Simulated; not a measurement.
# BH2 (doublet): one geometry, many settings at distance B1–H2 = 1.933 Å

Aim: run BH2 (doublet) at one geometry under a spread of methods and options, and see what each costs and gives.

Computed with an electronic-structure code, Gaussian basis. Level: the settings change from run to run.

15 further runs of the same task are left out: 11 that didn't finish, 4 set aside as unsound or not needed.

## 1. The geometry

The geometry derives from a PBE0/def2-TZVP stationary point (not a proven minimum). One bond is set to the value named and the two fragments are kept rigid.

3 atoms, charge 0, spin multiplicity 2.

Atoms are counted from 1 here; the program's logs count them from 0.

Bond lengths: B1–H3 1.191 Å.

## 2. MRCISD+Q(5,4)/def2-SVP

The input, in.yaml:

```yaml
crystal:
  periodic: [false, false, false]
  atoms:
    - {symbol: B, position_ang: [0.000000, -0.104914, 0.052696]}
    - {symbol: H, position_ang: [0.000000, 0.721134, -1.694912]}
    - {symbol: H, position_ang: [0.000000, 0.404159, 1.129704]}
basis:
  gaussian: {orbitals: def2-SVP, point_charges: [{charge: -1.00, position_ang: [3.759, 0.719, 0.545]}]}
magnetization: {spin_polarized: false, initial_magnetization: 1}
correlation: {method: fic_mrcisd_q, electrons: outside_noble_gas, active_space: {window: {electrons: 5, orbitals: 4}}}
accuracy: high
```

Command:

```console
$ dft run in.yaml --threads 1 --pin off --events-out ev --progress --plain --max-ram 2393MiB
```

The log of the run, cut to the lines that bear on the results:

```text
Functional definition: HF
  name "HF"
  cite "Fock, Z. Phys. 61, 126 (1930) doi:10.1007/BF01340294"
  parent pbe
[...]
461 factors; integrals over basis functions are off by at most 2.8e-9 eV
[...]
mean field -697.72471110 eV, -25.6409101982 hartree, gradient 3.7e-8 eV, S^2 0.750000; 0 other end points of the search recorded, 0 dependent functions left out
reference -697.72471110 eV, -25.6409101982 hartree; 4, 3 occupied and 20, 21 virtual orbitals, 461 factors
state -698.67455379 eV, -25.6758162731 hartree
contracted CI cycle   1: correlation 0.00000000 eV, 0.0000000000 hartree, residual 9.96e0 eV
contracted CI cycle   2: correlation -1.63076440 eV, -0.0599294862 hartree, residual 1.93e0 eV
contracted CI cycle   3: correlation -1.70417692 eV, -0.0626273468 hartree, residual 5.97e-1 eV
contracted CI cycle   4: correlation -1.71300353 eV, -0.0629517187 hartree, residual 2.42e-1 eV
contracted CI cycle   5: correlation -1.71445508 eV, -0.0630050619 hartree, residual 9.91e-2 eV
contracted CI cycle   6: correlation -1.71470799 eV, -0.0630143565 hartree, residual 4.22e-2 eV
contracted CI cycle   7: correlation -1.71474720 eV, -0.0630157974 hartree, residual 1.59e-2 eV
contracted CI cycle   8: correlation -1.71475337 eV, -0.0630160242 hartree, residual 7.13e-3 eV
contracted CI cycle   9: correlation -1.71475470 eV, -0.0630160729 hartree, residual 3.01e-3 eV
contracted CI cycle  10: correlation -1.71475490 eV, -0.0630160802 hartree, residual 9.75e-4 eV
contracted CI cycle  11: correlation -1.71475492 eV, -0.0630160810 hartree, residual 3.55e-4 eV
contracted CI cycle  12: correlation -1.71475492 eV, -0.0630160811 hartree, residual 1.50e-4 eV
contracted CI cycle  13: correlation -1.71475492 eV, -0.0630160811 hartree, residual 5.85e-5 eV
contracted CI cycle  14: correlation -1.71475492 eV, -0.0630160811 hartree, residual 2.71e-5 eV
contracted CI cycle  15: correlation -1.71475492 eV, -0.0630160811 hartree, residual 1.78e-5 eV
contracted CI cycle  16: correlation -1.71475492 eV, -0.0630160811 hartree, residual 1.05e-5 eV
contracted CI cycle  17: correlation -1.71475492 eV, -0.0630160811 hartree, residual 3.70e-6 eV
state -698.67455379 eV, -25.6758162731 hartree; corrected -700.45602551 eV, -25.7412841513 hartree
Total energy: -700.45602551 eV, -25.7412841513 hartree
```

Run time: 0.3 s. Hardware: 1 thread of Arm Neoverse V2, shared host.

From the report: 24 determinants; active occupations 2.00, 1.90, 1.00, 0.10.

## 3. CCSD on UHF/6-31G

The input, in.yaml:

```yaml
crystal:
  periodic: [false, false, false]
  atoms:
    - {symbol: B, position_ang: [0.000000, -0.104914, 0.052696]}
    - {symbol: H, position_ang: [0.000000, 0.721134, -1.694912]}
    - {symbol: H, position_ang: [0.000000, 0.404159, 1.129704]}
basis:
  gaussian: {orbitals: 6-31G}
magnetization: {spin_polarized: true, initial_magnetization: 1}
correlation: {method: ccsd, electrons: valence}
scf: {lower_state_search: light}
```

Launched as before.

The log of the run, cut to the lines that bear on the results:

```text
Functional definition: HF
  name "HF"
  cite "Fock, Z. Phys. 61, 126 (1930) doi:10.1007/BF01340294"
  parent pbe
[...]
190 factors; integrals over basis functions are off by at most 2.7e-4 eV
[...]
mean field -697.86880977 eV, -25.6462057267 hartree, gradient 1.2e-6 eV, S^2 0.912303; 4 other end points of the search recorded, 0 dependent functions left out
determinant -697.86880977 eV, -25.6462057267 hartree, with singles and doubles -699.72395567 eV, -25.7143810808 hartree
determinant -696.12237543 eV, -25.5820254482 hartree, with singles and doubles -698.55870367 eV, -25.6715588598 hartree
determinant -694.69010966 eV, -25.5293906523 hartree, with singles and doubles -696.19934572 eV, -25.5848540544 hartree
1 core orbitals not correlated: weight in the atoms' cores, before any rotation towards them, 1.000 or more for the frozen orbitals, at most 0.000 for the correlated occupied ones
reference -697.86880977 eV, -25.6462057267 hartree; 3, 2 occupied and 9, 10 virtual orbitals, 190 factors
second order -1.04834554 eV of doubles, -0.00000000 eV of singles
cycle   1  -1.85731432 eV  change   -2.2e-3 eV  update   2.1e-3
[...]
cycle  11  -1.86265497 eV  change    1.4e-6 eV  update   6.1e-7
Total energy: -699.73146474 eV, -25.7146570344 hartree
```

Run time: 0.24 s. Hardware: 1 thread of Arm Neoverse V2, shared host.

From the report: ⟨S²⟩ of the determinant 0.912 (pure doublet: 0.75); correlation -1.8627 eV; T1 0.075; largest double amplitude 0.15.

## 4. CCSDT(Q)/B on UHF/6-31++G**

in.yaml, as its differences from that of step 3:

```diff
@@ -7,5 +7,5 @@
 basis:
-  gaussian: {orbitals: 6-31G}
+  gaussian: {orbitals: "6-31++G**"}
 magnetization: {spin_polarized: true, initial_magnetization: 1}
-correlation: {method: ccsd, electrons: valence}
-scf: {lower_state_search: light}
+correlation: {method: ccsdt_q_b, electrons: outside_noble_gas, diis_vectors: 1}
+output: {forces: true}
```

The command is unchanged.

The log of the run, cut to the lines that bear on the results:

```text
Functional definition: HF
  name "HF"
  cite "Fock, Z. Phys. 61, 126 (1930) doi:10.1007/BF01340294"
  parent pbe
[...]
500 factors; integrals over basis functions are off by at most 1.9e-7 eV
[...]
mean field -698.24442252 eV, -25.6600092406 hartree, gradient 2.4e-6 eV, S^2 0.913493; 4 other end points of the search recorded, 0 dependent functions left out
determinant -698.24442252 eV, -25.6600092406 hartree, with singles and doubles -700.73217224 eV, -25.7514323567 hartree
determinant -696.47347356 eV, -25.5949280668 hartree, with singles and doubles -699.52298375 eV, -25.7069954992 hartree
determinant -695.09608359 eV, -25.5443099189 hartree, with singles and doubles -697.33338533 eV, -25.6265292414 hartree
1 core orbitals not correlated: weight in the atoms' cores, before any rotation towards them, 1.000 or more for the frozen orbitals, at most 0.000 for the correlated occupied ones
reference -698.24442252 eV, -25.6600092406 hartree; 3, 2 occupied and 27, 28 virtual orbitals, 500 factors
second order -1.66915872 eV of doubles, -0.00000000 eV of singles
cycle   1  -2.04398871 eV  change   -3.7e-1 eV  update   6.8e-2
[...]
cycle  35  -2.57071403 eV  change   -1.4e-7 eV  update   1.4e-7
perturbative correction -0.00098978 eV, -0.0000363738 hartree
[...]
Total energy: -700.81612634 eV, -25.7545176127 hartree
Atom 0 at     0.000000    -0.104914     0.052696 Å, force     0.000000     0.868629    -2.831642 eV/Å
Atom 1 at     0.000000     0.721134    -1.694912 Å, force     0.000000    -1.166440     2.895214 eV/Å
Atom 2 at     0.000000     0.404159     1.129704 Å, force     0.000000     0.297811    -0.063572 eV/Å
Dipole moment:     0.000000     0.017097     0.219474 e Å
```

It took 15 s on 1 thread of Arm Neoverse V2, shared host; peak memory 0.32 GiB.

From the report: ⟨S²⟩ of the determinant 0.913 (pure doublet: 0.75); correlation -2.5717 eV; T1 0.070; largest double amplitude 0.09.

## 5. CCSDT on UHF/6-31++G**

in.yaml, as its differences from that of step 4:

```diff
@@ -9,3 +9,3 @@
 magnetization: {spin_polarized: true, initial_magnetization: 1}
-correlation: {method: ccsdt_q_b, electrons: outside_noble_gas, diis_vectors: 1}
+correlation: {method: ccsdt, electrons: valence, diis_vectors: 2}
 output: {forces: true}
```

The command is unchanged.

The log of the run, cut to the lines that bear on the results:

```text
Functional definition: HF
  name "HF"
  cite "Fock, Z. Phys. 61, 126 (1930) doi:10.1007/BF01340294"
  parent pbe
[...]
500 factors; integrals over basis functions are off by at most 1.9e-7 eV
[...]
mean field -698.24442252 eV, -25.6600092406 hartree, gradient 2.4e-6 eV, S^2 0.913493; 4 other end points of the search recorded, 0 dependent functions left out
determinant -698.24442252 eV, -25.6600092406 hartree, with singles and doubles -700.73217224 eV, -25.7514323567 hartree
determinant -696.47347356 eV, -25.5949280668 hartree, with singles and doubles -699.52298375 eV, -25.7069954992 hartree
determinant -695.09608359 eV, -25.5443099189 hartree, with singles and doubles -697.33338533 eV, -25.6265292414 hartree
1 core orbitals not correlated: weight in the atoms' cores, before any rotation towards them, 1.000 or more for the frozen orbitals, at most 0.000 for the correlated occupied ones
reference -698.24442252 eV, -25.6600092406 hartree; 3, 2 occupied and 27, 28 virtual orbitals, 500 factors
second order -1.66915872 eV of doubles, -0.00000000 eV of singles
cycle   1  -2.04398871 eV  change   -3.7e-1 eV  update   6.8e-2
[...]
cycle  35  -2.57071472 eV  change    1.9e-7 eV  update   1.4e-7
[...]
Total energy: -700.81513724 eV, -25.7544812641 hartree
Atom 0 at     0.000000    -0.104914     0.052696 Å, force    -0.000000     0.869514    -2.834090 eV/Å
Atom 1 at     0.000000     0.721134    -1.694912 Å, force     0.000000    -1.167569     2.898344 eV/Å
Atom 2 at     0.000000     0.404159     1.129704 Å, force     0.000000     0.298055    -0.064254 eV/Å
Dipole moment:     0.000000     0.016890     0.219755 e Å
```

It took 8.5 s on 1 thread of Arm Neoverse V2, shared host.

From the report: ⟨S²⟩ of the determinant 0.913 (pure doublet: 0.75); correlation -2.5707 eV; T1 0.070; largest double amplitude 0.09.

## 6. BCCD(T) on UHF/cc-pVTZ-DK

in.yaml, as its differences from that of step 5:

```diff
@@ -7,5 +7,6 @@
 basis:
-  gaussian: {orbitals: "6-31++G**"}
+  gaussian: {orbitals: cc-pVTZ-DK}
 magnetization: {spin_polarized: true, initial_magnetization: 1}
-correlation: {method: ccsdt, electrons: valence, diis_vectors: 2}
+correlation: {method: bccd_t, electrons: valence, diis_vectors: 1}
+accuracy: high
 output: {forces: true}
```

Same command.

The log of the run, cut to the lines that bear on the results:

```text
Functional definition: HF
  name "HF"
  cite "Fock, Z. Phys. 61, 126 (1930) doi:10.1007/BF01340294"
  parent pbe
[...]
856 factors; integrals over basis functions are off by at most 2.8e-9 eV
[...]
mean field -698.63951874 eV, -25.6745287587 hartree, gradient 3.1e-8 eV, S^2 0.921199; 4 other end points of the search recorded, 0 dependent functions left out
determinant -698.63951874 eV, -25.6745287587 hartree, with singles and doubles -701.62123980 eV, -25.7841049869 hartree
determinant -696.87511194 eV, -25.6096880047 hartree, with singles and doubles -700.41211683 eV, -25.7396705371 hartree
determinant -695.57030832 eV, -25.5617373562 hartree, with singles and doubles -698.16336554 eV, -25.6570304515 hartree
1 core orbitals not correlated: weight in the atoms' cores, before any rotation towards them, 1.000 or more for the frozen orbitals, at most 0.000 for the correlated occupied ones
reference -698.63951874 eV, -25.6745287587 hartree; 3, 2 occupied and 54, 55 virtual orbitals, 856 factors
second order -2.07022328 eV of doubles, -0.00000000 eV of singles
cycle   1  -2.93312281 eV  change   -1.9e-1 eV  update   3.5e-2
[...]
cycle  59  -2.91500642 eV  change  -3.6e-10 eV  update  4.7e-10
perturbative correction -0.09485043 eV, -0.0034856889 hartree
[...]
Total energy: -701.64937558 eV, -25.7851389577 hartree
Relativity: scalar
Atom 0 at     0.000000    -0.104914     0.052696 Å, force     0.000000     0.890560    -3.021903 eV/Å
Atom 1 at     0.000000     0.721134    -1.694912 Å, force    -0.000000    -1.222002     3.010259 eV/Å
Atom 2 at     0.000000     0.404159     1.129704 Å, force    -0.000000     0.331442     0.011644 eV/Å
Dipole moment:    -0.000000     0.029885     0.215728 e Å
```

Wall time 16 s (1 thread of Arm Neoverse V2, shared host); peak memory 0.53 GiB.

From the report: ⟨S²⟩ of the determinant 0.921 (pure doublet: 0.75); correlation -3.0099 eV; largest double amplitude 0.09.

## 7. All runs side by side

```tsv
level	correlated	functions	energy (eV)	time
MRCISD+Q(5,4)/def2-SVP (beside a point charge)	outside noble gas	24	-700.4560	0.3 s
CCSD on UHF/6-31G	valence	13	-699.7315	0.24 s
CCSDT(Q)/B on UHF/6-31++G**	outside noble gas	31	-700.8161	15 s
CCSDT on UHF/6-31++G**	valence	31	-700.8151	8.5 s
BCCD(T) on UHF/cc-pVTZ-DK	valence	58	-701.6494	16 s
```

## 8. Outcome

```
quantity                            value
    runs                                5
quickest        CCSD on UHF/6-31G, 0.24 s
 slowest  BCCD(T) on UHF/cc-pVTZ-DK, 16 s
```

**Reading.** Total energies in different bases, with other cores or another treatment of relativity can't be set against each other. BCCD(T) on UHF/cc-pVTZ-DK took 65 times as long as CCSD on UHF/6-31G; the jobs differ in more than the method.
